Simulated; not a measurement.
## Ladder of methods for the direct gap at Γ of rock-salt ScN

Reference value: 3.75 eV (measured, temperature not stated, not corrected to a static lattice; as tabulated in Mu et al. (2021), arXiv:2105.07323).

```csv
level (code),value (eV),cell (Å³/atom),difference (eV)
BLYP,2.40,11.40,-1.35
revPBE,2.43,11.67,-1.32
rVV10,2.37,11.62,-1.38
r²SCAN-D4,2.83,11.27,-0.92
r²SCAN+rVV10,2.82,11.31,-0.93
B3LYP (VWN-RPA form),4.00,11.40,+0.25
r²SCAN0,4.73,11.40,+0.98
r²SCANh,3.56,11.40,-0.19
Hartree–Fock,11.72,11.40,+7.97
```

The gap at Γ isn't the smallest direct gap of ScN: that one lies at X, and measured values near 2.15 eV belong to it.

Density-functional gaps are differences of (generalised) Kohn–Sham levels of a static lattice; semilocal ones lie below quasiparticle gaps as a rule. Measured gaps hold zero-point and thermal shifts unless a correction is named.  Values are at the measured cell; revPBE at the level's own relaxed cell; rVV10 at the level's own equilibrium cell; r²SCAN-D4 at the level's own relaxed cell; r²SCAN+rVV10 at the level's own relaxed cell. Cutoffs and k meshes differ between the levels. The program's density-functional and Hartree–Fock values are scalar-relativistic unless marked +SOC, with PAW data made under PBE.

Differences are worked out from the printed values.

The program is a code for electronic structure.
